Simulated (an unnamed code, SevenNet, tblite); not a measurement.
How well does each level of theory give the lattice parameter a of tetradymite Bi2Se3?

Reference value: 4.143 Å (measured, temperature not stated, no zero-point or thermal correction; as tabulated in Luo et al. (2012), arXiv:1308.1523).

Q: What do GFN2-xTB, SevenNet-l3i5, LDA, PBE, PBE-D3(BJ), r²SCAN, PBE0-D4 give, and how far is each from the reference?

A: 
```
level (code)         value (Å)  difference (%)
-------------------  ---------  --------------
GFN2-xTB (tblite)        4.137           -0.14
SevenNet-l3i5            4.189           +1.11
LDA (unnamed code)             4.104           -0.94
PBE (unnamed code)             4.190           +1.13
PBE-D3(BJ) (unnamed code)      4.144           +0.02
r²SCAN (unnamed code)          4.164           +0.51
PBE0-D4 (unnamed code)         4.103           -0.97
```

The reference's temperature isn't stated, so close values are not ranked against it.

The reference isn't brought to a static lattice, while the calculations are for one, so the differences are not the levels' errors alone.  Density-functional levels without +SOC have no spin–orbit coupling. GFN2-xTB: the method was fitted mainly to molecules. GFN2-xTB: the run uses a supercell at the zone centre in place of a k mesh. LDA: LDA has no dispersion term either, though it tends to give short spacings of layers, chains or molecules. PBE, r²SCAN: for a layered or molecular solid the relaxed cell lies over 5 % above the published volume, where the minimum can be shallow. PBE, r²SCAN: the cell comes from a level without a dispersion term, which matters for the spacing of layers, chains or molecules. Cutoffs and k meshes differ between the levels. The unnamed code's density-functional and Hartree–Fock values are scalar-relativistic unless marked +SOC, with PAW data made under PBE.

Machine-learned potentials (SevenNet-l3i5) are trained on DFT data: a solid inside that data is no test of them.

Differences are worked out from the printed values.

The unnamed code is a first-principles code.
